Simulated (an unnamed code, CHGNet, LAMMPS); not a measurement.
fcc Ag, elastic constant C12

Reference value: 97.3 GPa (measured, 0 K, low-temperature values given for 0 K; zero-point effects included; as tabulated in Li et al. (2021), arXiv:2102.01972).

```csv
level (code),value (GPa),cell (Å³/atom),difference (%)
Morse jacobson2022 (LAMMPS),86.5,16.85,-11.1
CHGNet-r²SCAN,103,17.36,+5.9
LDA (unnamed code),124,16.01,+27
PBE (unnamed code),81.0,17.84,-16.8
HSE06 (unnamed code),78.6,17.73,-19.2
```

Leaving aside Morse jacobson2022 (it was fitted to the bulk modulus, which in a cubic crystal is made up of C11 and C12): Once the reference is moved by up to 5.0 % (a margin picked here for doubts on the reference and the settings, and for temperature and zero-point motion) and values within 1.7 % count as equal, the nearest can be CHGNet-r²SCAN (+5.9 %) or PBE (-16.8 %). By the same margin the farthest can be LDA (+27 %) or HSE06 (-19.2 %).

The reference isn't brought to a static lattice, while the calculations are for one, so the differences are not the levels' errors alone.  HSE06: hybrids on metals are sensitive to the k mesh. Each level is taken at its own relaxed cell. K meshes differ between the levels. The unnamed code's density-functional and Hartree–Fock values are scalar-relativistic unless marked +SOC, with PAW data made under PBE.

Empirical potentials (Morse jacobson2022) are fitted to chosen data, here each metal's lattice constant, cohesive energy and bulk modulus: C12 itself was not fitted, but the bulk modulus ties it to C11. What lay outside the fit can be far off. Machine-learned potentials (CHGNet-r²SCAN) are trained on DFT data: a solid inside that data is no test of them.

Differences are worked out from the printed values.

The unnamed code is a first-principles code.
